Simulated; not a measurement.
**HO+ (singlet): the correlation ladder at distance O1–H2 = 1.133 Å, cc-pVTZ**

How much of the correlation energy of HO+ (singlet) does each wave-function method recover here?

Computed with an electronic-structure code, Gaussian basis. Level: cc-pVTZ, core rule «outside noble gas», up to 1 orbitals frozen.

Plan: UHF; CCSD(T) on RHF; CCSD(T) on UHF; BCCD(T) on RHF; CISD; CCSDT(Q) on RHF; CCSDT(Q) on UHF; CASSCF and MRCISD+Q, 2 electrons in 2 orbitals; CASSCF and NEVPT2, 2 electrons in 2 orbitals; CASSCF and MRCISD+Q, 6 electrons in 5 orbitals; CASSCF and NEVPT4(SD), 6 electrons in 5 orbitals; CASSCF and NEVPT2, 6 electrons in 5 orbitals.

14 further runs of the same task are left out: 1 for a mislabelled method, 3 for a known fault of the program, 8 that didn't finish, 2 set aside as unsound or not needed.

### Step 1. The geometry

The geometry derives from a PBE0/def2-TZVP stationary point (not a proven minimum). One bond is set to the value named and the two fragments are kept rigid.

2 atoms, charge 1, spin multiplicity 1.

Atoms are counted from 1 here; the program's logs count them from 0.

Bond lengths: O1–H2 1.133 Å.

In the tables R marks a restricted determinant and U an unrestricted one; 'pair' is the active space of 2 electrons in 2 orbitals; 'valence' is the active space of 6 electrons in 5 orbitals; energies count from the table's Hartree-Fock row.

### Step 2. UHF

Input file in.yaml:

```yaml
crystal:
  periodic: [false, false, false]
  atoms:
    - {symbol: O, position_ang: [0.000000, 0.000000, 0.000000]}
    - {symbol: H, position_ang: [0.000000, 0.000000, 1.133000]}
basis:
  gaussian: {orbitals: cc-pVTZ}
total_charge: 1
magnetization: {spin_polarized: true, initial_magnetization: 0}
hamiltonian: {xc: hf}
output: {orbitals: {seedname: orbitals}}
```

Started as:

```
$ dft run in.yaml --threads 1 --pin off --events-out ev --progress --plain --max-ram 2393MiB
```

Standard output:

```text
Functional definition: HF
  name "HF"
  cite "Fock, Z. Phys. 61, 126 (1930) doi:10.1007/BF01340294"
  parent pbe
  exchange = exact_x
  correlation = 0
276 factors; their error is unknown
mean field evaluation 1: about -2036.2453 eV, gradient 1.5e1 eV
mean field evaluation 2: about -2036.8946 eV, gradient 4.8e0 eV
mean field evaluation 4: about -2036.9591 eV, gradient 1.3e-1 eV
mean field evaluation 8: about -2036.9658 eV, gradient 2.7e-5 eV
mean field evaluation 16: about -2039.5838 eV, gradient 1.6e0 eV
mean field evaluation 32: about -2039.5343 eV, gradient 4.6e0 eV
mean field -2039.60170711 eV, -74.9539802446 hartree, gradient 3.5e-6 eV, S^2 1.007943; 2 other end points of the search recorded, 0 dependent functions left out
reference -2039.60170711 eV, -74.9539802446 hartree; 4, 4 occupied and 40, 40 virtual orbitals, 276 factors
Total energy: -2039.60170711 eV, -74.9539802446 hartree
```

Run time: 0.27 s. Hardware: 1 thread of Intel Xeon at 2.50GHz, shared host.

From the report: ⟨S²⟩ of the determinant 1.008 (pure singlet: 0.00). The determinant is far from a pure spin state, so its energy mixes those of several spin states (harmless only where they are near-degenerate, as at dissociation).

The unrestricted solution breaks the spin symmetry, so the restricted determinant is unstable here.

### Step 3. CCSD(T) on RHF

Changes to in.yaml since step 2:

```diff
@@ -8,4 +8,3 @@
 total_charge: 1
-magnetization: {spin_polarized: true, initial_magnetization: 0}
-hamiltonian: {xc: hf}
-output: {orbitals: {seedname: orbitals}}
+magnetization: {spin_polarized: false}
+correlation: {method: ccsd_t, electrons: outside_noble_gas}
```

Launched as before.

Standard output (excerpt; [...] marks lines left out):

```text
Functional definition: HF
  name "HF"
  cite "Fock, Z. Phys. 61, 126 (1930) doi:10.1007/BF01340294"
  parent pbe
[...]
257 factors; integrals over basis functions are off by at most 1.3e-3 eV
[...]
mean field -2036.96579784 eV, -74.8571123657 hartree, gradient 2.1e-6 eV, S^2 0.000000; 2 other end points of the search recorded, 0 dependent functions left out; unrestricted orbitals would lower it
[...]
unrestricted determinant -2039.60170804 eV, -74.9539802787 hartree, S^2 1.0079
1 core orbitals not correlated: weight in the atoms' cores, before any rotation towards them, 1.000 or more for the frozen orbitals, at most 0.000 for the correlated occupied ones
reference -2036.96579784 eV, -74.8571123657 hartree; 3, 3 occupied and 40, 40 virtual orbitals, 257 factors
second order -4.60219013 eV of doubles, -0.00000000 eV of singles
cycle   1  -5.05904345 eV  change   -4.6e-1 eV  update   4.8e-2
[...]
cycle  13  -5.51093948 eV  change    2.2e-6 eV  update   8.2e-7
perturbative correction -0.29362754 eV, -0.0107906129 hartree
Total energy: -2042.77036486 eV, -75.0704262692 hartree
```

It took 1.1 s on 1 thread of Intel Xeon at 2.50GHz, shared host.

From the report: correlation -5.8046 eV; T1 0.008; largest double amplitude 0.34.

### Step 4. CCSD(T) on UHF

Changes to in.yaml since step 3:

```diff
@@ -8,3 +8,3 @@
 total_charge: 1
-magnetization: {spin_polarized: false}
+magnetization: {spin_polarized: true, initial_magnetization: 0}
 correlation: {method: ccsd_t, electrons: outside_noble_gas}
```

The command is unchanged.

Standard output (excerpt; [...] marks lines left out):

```text
Functional definition: HF
  name "HF"
  cite "Fock, Z. Phys. 61, 126 (1930) doi:10.1007/BF01340294"
  parent pbe
[...]
257 factors; integrals over basis functions are off by at most 1.3e-3 eV
[...]
mean field -2039.60170804 eV, -74.9539802788 hartree, gradient 2.2e-6 eV, S^2 1.007943; 11 other end points of the search recorded, 0 dependent functions left out
determinant -2039.60170804 eV, -74.9539802788 hartree, with singles and doubles -2044.49618932 eV, -75.1338491483 hartree
determinant -2036.39809216 eV, -74.8362495666 hartree, with singles and doubles -2041.06840081 eV, -75.0078802439 hartree
determinant -2036.96579784 eV, -74.8571123657 hartree, with singles and doubles -2042.48727717 eV, -75.0600229885 hartree
1 core orbitals not correlated: weight in the atoms' cores, before any rotation towards them, 1.000 or more for the frozen orbitals, at most 0.000 for the correlated occupied ones
reference -2039.60170804 eV, -74.9539802788 hartree; 3, 3 occupied and 40, 40 virtual orbitals, 257 factors
second order -3.98963501 eV of doubles, -0.00000000 eV of singles
cycle   1  -4.85463553 eV  change   -5.2e-1 eV  update   1.7e-2
[...]
cycle  12  -4.88500101 eV  change   -1.4e-6 eV  update   1.1e-6
perturbative correction -0.35966748 eV, -0.0132175361 hartree
WARN: the results are in doubt because among natural orbitals full CI differs from the method by +1.826 eV
Total energy: -2044.84637653 eV, -75.1467182907 hartree
In doubt: among natural orbitals full CI differs from the method by +1.826 eV
```

Run time: 4.3 s. Hardware: 1 thread of Intel Xeon at 2.50GHz, shared host.

From the report: ⟨S²⟩ of the determinant 1.008 (pure singlet: 0.00); correlation -5.2447 eV; T1 0.007; largest double amplitude 0.33. The determinant is far from a pure spin state, so its energy mixes those of several spin states (harmless only where they are near-degenerate, as at dissociation). Mind the lines of doubt at the end of the log.

### Step 5. BCCD(T) on RHF

Changes to in.yaml since step 4:

```diff
@@ -8,3 +8,3 @@
 total_charge: 1
-magnetization: {spin_polarized: true, initial_magnetization: 0}
-correlation: {method: ccsd_t, electrons: outside_noble_gas}
+magnetization: {spin_polarized: false}
+correlation: {method: bccd_t, electrons: outside_noble_gas}
```

Launched as before.

Standard output (excerpt; [...] marks lines left out):

```text
Functional definition: HF
  name "HF"
  cite "Fock, Z. Phys. 61, 126 (1930) doi:10.1007/BF01340294"
  parent pbe
[...]
257 factors; integrals over basis functions are off by at most 1.3e-3 eV
[...]
mean field -2036.96579784 eV, -74.8571123657 hartree, gradient 2.1e-6 eV, S^2 0.000000; 2 other end points of the search recorded, 0 dependent functions left out; unrestricted orbitals would lower it
[...]
unrestricted determinant -2039.60170804 eV, -74.9539802787 hartree, S^2 1.0079
1 core orbitals not correlated: weight in the atoms' cores, before any rotation towards them, 1.000 or more for the frozen orbitals, at most 0.000 for the correlated occupied ones
reference -2036.96579784 eV, -74.8571123657 hartree; 3, 3 occupied and 40, 40 virtual orbitals, 257 factors
second order -4.60219013 eV of doubles, -0.00000000 eV of singles
cycle   1  -5.06387676 eV  change   -4.6e-1 eV  update   4.8e-2
[...]
cycle  12  -5.50817310 eV  change   -4.3e-6 eV  update   5.2e-6
perturbative correction -0.29572211 eV, -0.0108675872 hartree
Total energy: -2042.76969306 eV, -75.0704015808 hartree
```

Wall time 1.4 s (1 thread of Intel Xeon at 2.50GHz, shared host).

From the report: correlation -5.8039 eV; largest double amplitude 0.34.

### Step 6. CISD

Changes to in.yaml since step 5:

```diff
@@ -8,3 +8,2 @@
 total_charge: 1
-magnetization: {spin_polarized: false}
-correlation: {method: bccd_t, electrons: outside_noble_gas}
+correlation: {active_space: {ras: {orbitals: [3, 0, 40], electrons: 6, max_holes: 2, max_particles: 2}, fixed_orbitals: true}}
```

The command is unchanged.

Standard output:

```text
Functional definition: HF
  name "HF"
  cite "Fock, Z. Phys. 61, 126 (1930) doi:10.1007/BF01340294"
  parent pbe
  exchange = exact_x
  correlation = 0
257 factors; integrals over basis functions are off by at most 1.3e-3 eV
mean field evaluation 1: about -2036.2509 eV, gradient 2.1e1 eV
mean field evaluation 2: about -2036.2514 eV, gradient 2.1e1 eV
mean field evaluation 4: about -2036.9636 eV, gradient 7.9e-1 eV
mean field evaluation 8: about -2036.9658 eV, gradient 3.6e-4 eV
mean field evaluation 16: about -2036.9658 eV, gradient 4.0e-5 eV
mean field -2036.96579784 eV, -74.8571123657 hartree, gradient 2.1e-6 eV, S^2 0.000000; 2 other end points of the search recorded, 0 dependent functions left out
reference -2036.96579784 eV, -74.8571123657 hartree; 4, 4 occupied and 40, 40 virtual orbitals, 257 factors
state -2042.21196396 eV, -75.0499054144 hartree
Total energy: -2042.21196396 eV, -75.0499054144 hartree
```

Run time: 1.2 s. Hardware: 1 thread of Intel Xeon at 2.50GHz, shared host.

From the report: 5,279 determinants.

### Step 7. CCSDT(Q) on RHF

Changes to in.yaml since step 6:

```diff
@@ -8,2 +8,3 @@
 total_charge: 1
-correlation: {active_space: {ras: {orbitals: [3, 0, 40], electrons: 6, max_holes: 2, max_particles: 2}, fixed_orbitals: true}}
+magnetization: {spin_polarized: false}
+correlation: {method: ccsdt_q, electrons: outside_noble_gas}
```

Same command.

Standard output (excerpt; [...] marks lines left out):

```text
Functional definition: HF
  name "HF"
  cite "Fock, Z. Phys. 61, 126 (1930) doi:10.1007/BF01340294"
  parent pbe
[...]
500 factors; integrals over basis functions are off by at most 2.2e-7 eV
[...]
mean field -2036.96579671 eV, -74.8571123242 hartree, gradient 2.2e-6 eV, S^2 0.000000; 2 other end points of the search recorded, 0 dependent functions left out; unrestricted orbitals would lower it
[...]
unrestricted determinant -2039.60170865 eV, -74.9539803012 hartree, S^2 1.0079
1 core orbitals not correlated: weight in the atoms' cores, before any rotation towards them, 1.000 or more for the frozen orbitals, at most 0.000 for the correlated occupied ones
reference -2036.96579671 eV, -74.8571123242 hartree; 3, 3 occupied and 40, 40 virtual orbitals, 500 factors
second order -4.60221162 eV of doubles, -0.00000000 eV of singles
cycle   1  -5.05905053 eV  change   -4.6e-1 eV  update   5.2e-2
[...]
cycle  19  -6.08924007 eV  change   -2.1e-7 eV  update   7.4e-7
perturbative correction -0.03024086 eV, -0.0011113313 hartree
WARN: these amplitudes may be one of several solutions (largest doubles amplitude 0.95, level shift 0.00 eV)
Total energy: -2043.08527764 eV, -75.0819991005 hartree
```

It took 9.5 s on 1 thread of Intel Xeon at 2.50GHz, shared host.

From the report: correlation -6.1195 eV; T1 0.009; largest double amplitude 0.95. The report flags that the cluster equations may have other roots.

### Step 8. CCSDT(Q) on UHF

Changes to in.yaml since step 7:

```diff
@@ -8,3 +8,3 @@
 total_charge: 1
-magnetization: {spin_polarized: false}
+magnetization: {spin_polarized: true, initial_magnetization: 0}
 correlation: {method: ccsdt_q, electrons: outside_noble_gas}
```

Same command.

Standard output (excerpt; [...] marks lines left out):

```text
Functional definition: HF
  name "HF"
  cite "Fock, Z. Phys. 61, 126 (1930) doi:10.1007/BF01340294"
  parent pbe
[...]
500 factors; integrals over basis functions are off by at most 2.2e-7 eV
[...]
mean field -2039.60170865 eV, -74.9539803012 hartree, gradient 2.0e-6 eV, S^2 1.007944; 11 other end points of the search recorded, 0 dependent functions left out
determinant -2039.60170865 eV, -74.9539803012 hartree, with singles and doubles -2044.49619693 eV, -75.1338494277 hartree
determinant -2036.39809325 eV, -74.8362496066 hartree, with singles and doubles -2041.06841132 eV, -75.0078806303 hartree
determinant -2036.96579671 eV, -74.8571123242 hartree, with singles and doubles -2042.48729501 eV, -75.0600236441 hartree
1 core orbitals not correlated: weight in the atoms' cores, before any rotation towards them, 1.000 or more for the frozen orbitals, at most 0.000 for the correlated occupied ones
reference -2039.60170865 eV, -74.9539803012 hartree; 3, 3 occupied and 40, 40 virtual orbitals, 500 factors
second order -3.98964437 eV of doubles, -0.00000000 eV of singles
cycle   1  -4.39670366 eV  change   -4.1e-1 eV  update   4.4e-2
[...]
cycle   6  -5.68465764 eV  change   -5.0e-8 eV  update   1.7e-8
perturbative correction -0.05421582 eV, -0.0019923946 hartree
WARN: in the space of 9 natural orbitals, full CI finds another state of this spin 0.523 eV below this run's state, or below the method's energy where it doesn't find this run's state
WARN: the results are in doubt because among natural orbitals full CI differs from the method by +2.793 eV
Total energy: -2045.34058212 eV, -75.1648800111 hartree
In doubt: among natural orbitals full CI differs from the method by +2.793 eV
```

Run time: 79 s. Hardware: 1 thread of Intel Xeon at 2.50GHz, shared host; peak memory 0.29 GiB.

From the report: ⟨S²⟩ of the determinant 1.008 (pure singlet: 0.00); correlation -5.7389 eV; T1 0.009; largest double amplitude 0.90. The determinant is far from a pure spin state, so its energy mixes those of several spin states (harmless only where they are near-degenerate, as at dissociation). Mind the lines of doubt at the end of the log.

(Part 1 of 2 ends here.)
